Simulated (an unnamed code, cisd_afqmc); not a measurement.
Reaction: Si2H6 (silylsilane, SMILES [SiH3][SiH3]) → 2 SiH3 (SMILES [SiH3], doublet) (the Si-Si bond breaks)
Each species at its own B3LYP-D3(BJ)/def2-TZVP minimum (unnamed code).

Wanted: bond dissociation energy (enthalpy at 298 K, B3LYP-D3(BJ) rigid-rotor harmonic-oscillator terms), in kcal/mol. Radicals and triplets start from unrestricted determinants; spin-orbit coupling is neglected. Cores are frozen in correlated methods. Rows without X2C or -DK are non-relativistic. The Monte Carlo rows (phaseless AFQMC, CISD trial, step 0.005/hartree) carry one-sigma bars that omit the constraint's bias. Outlying blocks are dropped, and bars are widened where a walk drifts. Over all cases where full CI ran beside it in this data, AFQMC minus full CI had a median of +0.1 mEh and passed +0.4 mEh in a tenth of the cases. CBS(X,Y): correlation extrapolated as X^-3, Hartree-Fock from the larger set (Q,5: extrapolated as (X+1)exp(-9√X)). A bracket is a step between two methods taken in the basis named. 'core' is core correlation in cc-pwCVTZ (1s frozen past Ne), 'X2C' scalar relativity in cc-pVTZ-DK, both at CCSD(T).

From measured enthalpies of formation at 298 K: 76.7 kcal/mol (G2/97 table in ASE (Curtiss et al.)). The calculations leave out spin-orbit terms.

| level | program | bond dissociation energy (kcal/mol) | error against that value |
|---|---|---|---|
| HF/cc-pV(D+d)Z | unnamed code | 54.0 | -22.7 |
| HF/cc-pV(5+d)Z | unnamed code | 54.1 | -22.6 |
| CCSD/cc-pV(Q+d)Z | unnamed code | 74.0 | -2.7 |
| CCSD(T)/CBS(cc-pV(T+d)Z,cc-pV(Q+d)Z) + core + X2C | unnamed code | 77.0 | 0.3 |
| CCSDT(Q)/cc-pV(D+d)Z | unnamed code | 70.1 | -6.6 |
| CCSD(T)/CBS(cc-pV(Q+d)Z,cc-pV(5+d)Z) + [AFQMC/CISD - CCSD(T)]/cc-pV(D+d)Z + core + X2C | unnamed code + cisd_afqmc | 77.1 ± 0.2 | 0.4 |
| CCSD(T)/CBS(cc-pV(Q+d)Z,cc-pV(5+d)Z) + [CCSDT(Q) - CCSD(T)]/cc-pV(D+d)Z + core + X2C | unnamed code | 77.0 | 0.3 |
